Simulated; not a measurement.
Computed properties of SnSe

SnSe:
```
SnSe
1.0
   11.33261     0.00000     0.00000
    0.00000     4.11732     0.00000
    0.00000     0.00000     4.31292
Sn Se
4 4
Direct
  0.61772   0.75000   0.40583
  0.38228   0.25000   0.59417
  0.88228   0.25000   0.90583
  0.11772   0.75000   0.09417
  0.14234   0.25000   0.52416
  0.85766   0.75000   0.47584
  0.35766   0.75000   0.02416
  0.64234   0.25000   0.97584
```

Space group Pnma (No. 62); conventional cell a = 11.3326 Å, b = 4.1173 Å, c = 4.3129 Å, α = 90.00°, β = 90.00°, γ = 90.00°.

Method: the unnamed program at the LDA level (PAW). Geometry: relaxed at this level of theory. Other levels are named where they apply.

### Cell and energy

```json
{
  "volume_per_atom": "25.16 Å³",
  "density": "6.52 g/cm³",
  "Formation energy from the elements (no fitted shifts)": "-0.43 eV/atom"
}
```

### Electronic structure

```json
{
  "band_gap": "0.33 eV (indirect)",
  "valence_band_maximum": "on the Γ–Z line, 70 % of the way from Γ (k = 0.000, 0.000, 0.348 in fractions of the reciprocal vectors)",
  "conduction_band_minimum": "off the standard path, at k = (-0.056, 0.322, 0.000) in fractions of the reciprocal vectors",
  "smallest_direct_gap_on_the_standard_path": "0.43 eV",
  "electron_effective_mass": "0.050, 0.13, 0.49 mₑ (principal values)",
  "hole_effective_mass": "0.11, 0.24, 0.51 mₑ (principal values)"
}
```

### Mechanics

```json
{
 "Bulk modulus (Birch–Murnaghan fit)": "397 kbar",
 "Pressure derivative B′": "6.5",
 "Elastic constants (relaxed ions, GPa)": "C11 = 81.9, C22 = 87.1, C33 = 51.1, C12 = 18.7, C13 = 22.4, C23 = 40.3, C44 = 48.4, C55 = 21.5, C66 = 17.9",
 "mechanical_stability": "stable (all eigenvalues of C positive)",
 "hill_bulk_and_shear_moduli": "41.5 and 23.9 GPa",
 "Young's modulus": "60.2 GPa",
 "Poisson's ratio": "0.26",
 "debye_temperature_from_the_elastic_constants": "216 K"
}
```

### Phonons

```json
{
  "Highest zone-centre frequency (without LO–TO term)": "22.5 meV",
  "zone_centre_stability": "no imaginary mode at Γ"
}
```

Measured values beside these (the calculation is for a static lattice, so differences also hold thermal and zero-point effects unless the basis says static lattice):

| quantity | measured | LDA | basis and source |
|---|---|---|---|
| gap (eV) | 0.91 | 0.33 (no spin–orbit coupling) | compiled measured gap; kind and temperature not stated; temperature not stated; as given in Manish Kothakonda, Aaron D. Kaplan, Eric B. Isaacs et al., ACS Materials Au (2022), arXiv:2208.02841 |

The LDA relaxation kept the symmetry of its start. A crystal of weakly bound layers computed without a dispersion correction: the cell and the soft elastic constants depend strongly on that. The references are the lowest solids computed at this level, not always the standard phases. Scalar-relativistic: spin–orbit coupling is off unless named, which matters more the heavier the elements.

Potentials: the earlier of the program's two PAW sets. The files were generated under PBE; for other functionals the program regenerates the frozen cores, and for LDA and PBEsol the local potential too.
